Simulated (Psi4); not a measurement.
**M06-2X/def2-TZVPPD run of C2H2 (acetylene)**

Aim: the vertical ionisation energy of C2H2 (acetylene) at M06-2X/def2-TZVPPD, from 2 runs. 

The calculation is run with Psi4 1.11.

2 further runs of the same task are left out: 1 that didn't finish, 1 set aside as unsound or not needed.

**What was measured.**

NIST CCCBDB quotes, for the gas: vertical ionisation energy 11.49 eV.

How close the calculation comes is told below.

**1. Starting point**

The species is C2H2 (4 atoms), meant as a singlet with charge 0. SMILES: `C#C`. The coordinates come from a PBE0-D4/def2-TZVP relaxation.

Bond lengths: C1–C2 1.197 Å, C1–H3 1.065 Å, C2–H4 1.065 Å. Angles: C1–C2–H4 180.0°, C2–C1–H3 180.0°.

**2. Energy and gradient at M06-2X/def2-TZVPPD**

Input file job.in:

```
memory 1600 mb

molecule m {
  0 1
  C      0.155500    -0.542100     0.200400
  C     -0.155500     0.542100    -0.200400
  H      0.432200    -1.506500     0.556900
  H     -0.432200     1.506500    -0.556900
  units angstrom
  symmetry c1
}

set {
  puream true
  e_convergence 1e-09
  d_convergence 1e-08
  scf_type pk
  dft_radial_points 99
  dft_spherical_points 590
}

e, wfn = gradient("m06-2x/def2-TZVPPD", return_wfn=True)
print_variables()
```

On the command line:

```console
$ psi4 -n 1 job.in job.out
```

job.out:

```text
[...]
  Running in c1 symmetry.
[...]
  Nuclear repulsion =   24.845404811350292
[...]
  Multiplicity = 1
[...]
  Nalpha       = 7
  Nbeta        = 7
[...]
    Number of basis functions: 108
[...]
   @RKS iter   1:   -77.19726130179927   -5.93228e-01   4.78340e-03 ADIIS/DIIS
[...]
   @RKS iter   8:   -77.32604211148285   -2.23110e-12   1.98336e-09 DIIS
[...]
    Orbital Energies [Eh]
    ---------------------
    Doubly Occupied:
       1A    -10.547312     2A    -10.544398     3A     -0.851796
       4A     -0.645507     5A     -0.565366     6A     -0.357907
       7A     -0.357907
[...]
  @RKS Final Energy:   -77.32604211148285
   => Energetics <=
    Nuclear Repulsion Energy =             24.8454048113502921
    One-Electron Energy =                -152.0494107434919044
    Two-Electron Energy =                  55.4136695871045220
    DFT Exchange-Correlation Energy =      -5.5357057664457558
    Empirical Dispersion Energy =           0.0000000000000000
    VV10 Nonlocal Energy =                  0.0000000000000000
    Total Energy =                        -77.3260421114828489
[...]
 Multipole Moments:
 ------------------------------------------------------------------------------------
     Multipole            Electronic (a.u.)      Nuclear  (a.u.)        Total (a.u.)
 ------------------------------------------------------------------------------------
 L = 1.  Multiply by 2.5417464519 to convert [e a0] to [Debye]
 Dipole X            :          0.0000000            0.0000000            0.0000000
 Dipole Y            :          0.0000000            0.0000000            0.0000000
 Dipole Z            :         -0.0000000            0.0000000           -0.0000000
 Magnitude           :                                                    0.0000000
[...]
  -Total Gradient:
     Atom            X                  Y                   Z
    ------   -----------------  -----------------  -----------------
       1       -0.000003819672    -0.004424954906     0.000001130337
       2        0.000003819672     0.004424954881    -0.000001130337
       3        0.000001415978    -0.001095747905    -0.000000419021
       4       -0.000001415978     0.001095747930     0.000000419021
[...]
```

Run time: 42 s. Hardware: 1 thread of Intel Xeon Platinum 8259CL at 2.50GHz (Skylake/Cascade Lake), shared host; peak memory 0.58 GiB.

**3. The doublet cation, same level**

Input file run.py:

```python
import psi4

psi4.set_memory(1600000000)
psi4.set_num_threads(1)
psi4.set_output_file('psi4.out', False)

geom = psi4.geometry("""
1 2
C      0.155500    -0.542100     0.200400
C     -0.155500     0.542100    -0.200400
H      0.432200    -1.506500     0.556900
H     -0.432200     1.506500    -0.556900
symmetry c1
no_reorient
no_com
""")

psi4.set_options({
    'reference': 'uks',
    'puream': True,
    'e_convergence': 1e-09,
    'd_convergence': 1e-08,
    'scf_type': 'pk',
    'dft_radial_points': 99,
    'dft_spherical_points': 590,
    'maxiter': 200,
})

E, wfn = psi4.gradient('m06-2x/def2-TZVPPD', return_wfn=True)
psi4.oeprop(wfn, 'QUADRUPOLE', 'MULLIKEN_CHARGES', 'DIPOLE')
print('gradient / Eh bohr^-1')
print(E.np.round(6))
print(f'energy = {wfn.energy():.10f} Eh')
```

On the command line:

```console
$ python run.py
```

psi4.out:

```text
[...]
  Running in c1 symmetry.
[...]
  Nuclear repulsion =   24.845404811350292
[...]
  Multiplicity = 2
[...]
  Nalpha       = 7
  Nbeta        = 6
[...]
    Number of basis functions: 108
[...]
   @UKS iter   1:   -76.88448436158771   -2.80451e-01   2.24495e-03 DIIS/ADIIS
[...]
   @UKS iter   8:   -76.90805651783913   -3.90514e-11   8.03825e-09 DIIS
[...]
   @S^2 Observed:                7.521605304E-01
[...]
  @UKS Final Energy:   -76.90805651783913
   => Energetics <=
    Nuclear Repulsion Energy =             24.8454048113502921
    One-Electron Energy =                -147.0354116832666023
    Two-Electron Energy =                  50.6563162039072736
    DFT Exchange-Correlation Energy =      -5.3743658498300917
    Empirical Dispersion Energy =           0.0000000000000000
    VV10 Nonlocal Energy =                  0.0000000000000000
    Total Energy =                        -76.9080565178391282
[...]
  -Total Gradient:
     Atom            X                  Y                   Z
    ------   -----------------  -----------------  -----------------
       1       -0.020452091079     0.071284784458    -0.026350856616
       2        0.020452091081    -0.071284784468     0.026350856620
       3       -0.002587036599     0.009022821735    -0.003335865300
       4        0.002587036596    -0.009022821725     0.003335865296
[...]
 Multipole Moments:
 ------------------------------------------------------------------------------------
     Multipole            Electronic (a.u.)      Nuclear  (a.u.)        Total (a.u.)
 ------------------------------------------------------------------------------------
 L = 1.  Multiply by 2.5417464519 to convert [e a0] to [Debye]
 Dipole X            :         -0.0000000            0.0000000           -0.0000000
 Dipole Y            :          0.0000000            0.0000000            0.0000000
 Dipole Z            :         -0.0000000            0.0000000           -0.0000000
 Magnitude           :                                                    0.0000000
 L = 2.  Multiply by 1.3450342976 to convert [e a0^2] to [Debye ang]
 Quadrupole XX       :         -9.9612840            2.3703181           -7.5909659
 Quadrupole XY       :          6.3784796           -8.2626484           -1.8841687
[...]
  Mulliken Charges: (a.u.)
   Center  Symbol    Alpha    Beta     Spin     Total
       1     C     3.09482  2.59384  0.50098  0.31134
       2     C     3.09482  2.59384  0.50098  0.31134
       3     H     0.40518  0.40616 -0.00098  0.18866
       4     H     0.40518  0.40616 -0.00098  0.18866
   Total alpha =  7.00000, Total beta =  6.00000, Total charge =  1.00000
```

On the terminal:

```text
gradient / Eh bohr^-1
[[-0.020452  0.071285 -0.026351]
 [ 0.020452 -0.071285  0.026351]
 [-0.002587  0.009023 -0.003336]
 [ 0.002587 -0.009023  0.003336]]
energy = -76.9080565178 Eh
```

Run time: 56 s. Hardware: 1 thread of Intel Xeon Platinum 8259CL at 2.50GHz (Skylake/Cascade Lake), shared host; peak memory 0.58 GiB.

**4. Outcome**

At M06-2X/def2-TZVPPD:

```
                                          quantity         value
                        singlet C2H2: total energy  -77.32604 Eh
                       singlet C2H2: dipole moment        0.00 D
                         singlet C2H2: HOMO energy      -9.74 eV
                         singlet C2H2: LUMO energy       0.72 eV
                       singlet C2H2: HOMO–LUMO gap      10.46 eV
            singlet C2H2: largest force on an atom    0.228 eV/Å
                      doublet cation: total energy  -76.90806 Eh
doublet cation: HOMO energy (highest over α and β)     -18.78 eV
 doublet cation: LUMO energy (lowest over α and β)     -12.79 eV
                              doublet cation: ⟨S²⟩         0.752
          doublet cation: largest force on an atom    4.047 eV/Å
vertical ionisation energy (to the doublet cation)     11.374 eV
```

What this shows: Removing an electron at fixed nuclei costs 11.37 eV (262 kcal/mol). −ε(HOMO) before ionisation, 9.74 eV, is 1.63 eV below this ionisation energy. The measured vertical value is 11.49 eV (NIST CCCBDB): this level is 0.12 eV (1.0 %) too low.
